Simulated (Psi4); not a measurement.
# C2H2 (acetylene) at M06-L/def2-TZVPPD

What is the vertical ionisation energy of C2H2 (acetylene) at M06-L/def2-TZVPPD? 

Program for the calculation: Psi4 1.11.

2 further runs of the same task are left out: 1 that didn't finish, 1 set aside as unsound or not needed.

**The experiment to reproduce.**

From NIST CCCBDB, for the gas: vertical ionisation energy 11.49 eV.

The runs below are set against these values where they give the same quantity.

## (1) The system as given

The species is C2H2 (4 atoms), meant as a singlet with charge 0. As SMILES, `C#C`. The shape is that of a PBE0-D4/def2-TZVP optimisation.

Bond lengths: C1–C2 1.197 Å, C1–H3 1.065 Å, C2–H4 1.065 Å. Angles: C1–C2–H4 180.0°, C2–C1–H3 180.0°.

## (2) A single-point energy at M06-L/def2-TZVPPD

calc.dat reads:

```
memory 1600 mb

molecule {
  0 1
  C      0.155500    -0.542100     0.200400
  C     -0.155500     0.542100    -0.200400
  H      0.432200    -1.506500     0.556900
  H     -0.432200     1.506500    -0.556900
  symmetry c1
}

set basis def2-TZVPPD
set puream true
set e_convergence 1e-09
set d_convergence 1e-08
set scf_type pk
set dft_radial_points 99
set dft_spherical_points 590

energy("m06-l")
```

On the command line:

```console
psi4 calc.dat calc.out -n 1
```

calc.out:

```text
[...]
  Running in c1 symmetry.
[...]
  Nuclear repulsion =   24.845404811350292
[...]
  Multiplicity = 1
[...]
  Nalpha       = 7
  Nbeta        = 7
[...]
    Number of basis functions: 108
[...]
   @RKS iter   1:   -77.10905359892234   -3.75607e-01   6.27160e-03 DIIS/ADIIS
[...]
   @RKS iter   9:   -77.34830052929767   -4.22062e-11   7.96608e-09 DIIS
[...]
    Orbital Energies [Eh]
    ---------------------
    Doubly Occupied:
       1A    -10.052906     2A    -10.050690     3A     -0.710723
       4A     -0.532049     5A     -0.453387     6A     -0.268880
       7A     -0.268880
[...]
  @RKS Final Energy:   -77.34830052929767
   => Energetics <=
    Nuclear Repulsion Energy =             24.8454048113502921
    One-Electron Energy =                -152.1583338678020425
    Two-Electron Energy =                  61.4769063134716447
    DFT Exchange-Correlation Energy =     -11.5122777863175738
    Empirical Dispersion Energy =           0.0000000000000000
    VV10 Nonlocal Energy =                  0.0000000000000000
    Total Energy =                        -77.3483005292976742
[...]
 Multipole Moments:
 ------------------------------------------------------------------------------------
     Multipole            Electronic (a.u.)      Nuclear  (a.u.)        Total (a.u.)
 ------------------------------------------------------------------------------------
 L = 1.  Multiply by 2.5417464519 to convert [e a0] to [Debye]
 Dipole X            :          0.0000000            0.0000000            0.0000000
 Dipole Y            :          0.0000000            0.0000000            0.0000000
 Dipole Z            :         -0.0000000            0.0000000           -0.0000000
 Magnitude           :                                                    0.0000000
[...]
```

Wall time 35 s (1 thread of Intel Xeon Platinum 8259CL at 2.50GHz (Skylake/Cascade Lake), shared host); peak memory 0.58 GiB.

## (3) The doublet cation at the same level

c2h2.xyz reads:

```xyz
4
C2H2
C      0.155500    -0.542100     0.200400
C     -0.155500     0.542100    -0.200400
H      0.432200    -1.506500     0.556900
H     -0.432200     1.506500    -0.556900
```

calc.py reads:

```python
import psi4

psi4.set_memory('1600 MB')
psi4.set_num_threads(1)
psi4.set_output_file('run.log', False)

with open('c2h2.xyz') as f:
    atoms = ''.join(f.readlines()[2:])
geom = psi4.geometry('1 2\n' + atoms + 'symmetry c1\nno_reorient\nno_com')

psi4.set_options({
    'basis': 'def2-TZVPPD',
    'reference': 'uks',
    'puream': True,
    'e_convergence': 1e-09,
    'd_convergence': 1e-08,
    'scf_type': 'pk',
    'dft_radial_points': 99,
    'dft_spherical_points': 590,
    'maxiter': 200,
})

E = psi4.energy('m06-l', molecule=geom)
print(f'total energy {E:.8f} hartree = {E * 27.211386:.5f} eV')
for k, v in sorted(psi4.core.scalar_variables().items()):
    print(f'{k:45s} {v:18.10f}')
```

On the command line:

```console
python calc.py
```

run.log:

```text
[...]
  Running in c1 symmetry.
[...]
  Nuclear repulsion =   24.845404811350292
[...]
  Multiplicity = 2
[...]
  Nalpha       = 7
  Nbeta        = 6
[...]
    Number of basis functions: 108
[...]
   @UKS iter   1:   -76.87434455108914   -1.40898e-01   3.43725e-03 ADIIS/DIIS
[...]
   @UKS iter   9:   -76.93737789729907   -2.09894e-11   7.41889e-09 DIIS
[...]
   @S^2 Observed:                7.546255753E-01
[...]
    Orbital Energies [Eh]
    ---------------------
    Alpha Occupied:
       1A    -10.441052     2A    -10.438803     3A     -1.102604
       4A     -0.858942     5A     -0.786835     6A     -0.659242
       7A     -0.620943
    Alpha Virtual:
       8A     -0.344446     9A     -0.313414    10A     -0.196299
      11A     -0.160282    12A     -0.145466    13A     -0.087445
      14A     -0.060136    15A     -0.050000    16A     -0.022904
      17A     -0.018171    18A     -0.016547    19A     -0.010747
      20A      0.044222    21A      0.049768    22A      0.060859
      23A      0.087988    24A      0.098916    25A      0.100656
[...]
  @UKS Final Energy:   -76.93737789729907
   => Energetics <=
    Nuclear Repulsion Energy =             24.8454048113502921
    One-Electron Energy =                -147.1240441118853823
    Two-Electron Energy =                  56.5773738589294624
    DFT Exchange-Correlation Energy =     -11.2361124556934460
    Empirical Dispersion Energy =           0.0000000000000000
    VV10 Nonlocal Energy =                  0.0000000000000000
    Total Energy =                        -76.9373778972990721
[...]
 Multipole Moments:
 ------------------------------------------------------------------------------------
     Multipole            Electronic (a.u.)      Nuclear  (a.u.)        Total (a.u.)
 ------------------------------------------------------------------------------------
 L = 1.  Multiply by 2.5417464519 to convert [e a0] to [Debye]
 Dipole X            :          0.0000000            0.0000000            0.0000000
 Dipole Y            :         -0.0000000            0.0000000           -0.0000000
 Dipole Z            :          0.0000000            0.0000000            0.0000000
 Magnitude           :                                                    0.0000000
[...]
```

Standard output:

```text
total energy -76.93737790 hartree = -2093.57269 eV
CURRENT ENERGY                                    -76.9373778973
CURRENT REFERENCE ENERGY                          -76.9373778973
DD SOLVATION ENERGY                                 0.0000000000
DFT FUNCTIONAL TOTAL ENERGY                       -76.9373778973
DFT TOTAL ENERGY                                  -76.9373778973
DFT VV10 ENERGY                                     0.0000000000
DFT XC ENERGY                                     -11.2361124557
GRID ELECTRONS ALPHA                                7.0000000007
GRID ELECTRONS BETA                                 6.0000000004
GRID ELECTRONS TOTAL                               13.0000000011
NUCLEAR REPULSION ENERGY                           24.8454048114
ONE-ELECTRON ENERGY                              -147.1240441119
PCM POLARIZATION ENERGY                             0.0000000000
PE ENERGY                                           0.0000000000
SCF ITERATION ENERGY                              -76.9373778973
SCF ITERATIONS                                      9.0000000000
SCF TOTAL ENERGY                                  -76.9373778973
TWO-ELECTRON ENERGY                                56.5773738589
XC GRID RADIAL POINTS                              99.0000000000
XC GRID SPHERICAL POINTS                          590.0000000000
XC GRID TOTAL POINTS                           226726.0000000000
```

It took 47 s on 1 thread of Intel Xeon Platinum 8259CL at 2.50GHz (Skylake/Cascade Lake), shared host; peak memory 0.58 GiB.

## (4) Outcome

At M06-L/def2-TZVPPD:

| quantity | value |
| --- | --- |
| singlet C2H2: total energy | -77.34830 Eh |
| singlet C2H2: dipole moment | 0.00 D |
| singlet C2H2: HOMO energy | -7.32 eV |
| singlet C2H2: LUMO energy | 0.16 eV |
| singlet C2H2: HOMO–LUMO gap | 7.48 eV |
| doublet cation: total energy | -76.93738 Eh |
| doublet cation: HOMO energy (highest over α and β) | -16.44 eV |
| doublet cation: LUMO energy (lowest over α and β) | -14.57 eV |
| doublet cation: ⟨S²⟩ | 0.755 |
| vertical ionisation energy (to the doublet cation) | 11.182 eV |

**Reading.** The vertical ionisation energy comes to 11.18 eV (258 kcal/mol). The negative HOMO energy of the first species, 7.32 eV, lies 3.87 eV below that difference. The measured vertical value is 11.49 eV (NIST CCCBDB): this level is 0.31 eV (2.7 %) too low.
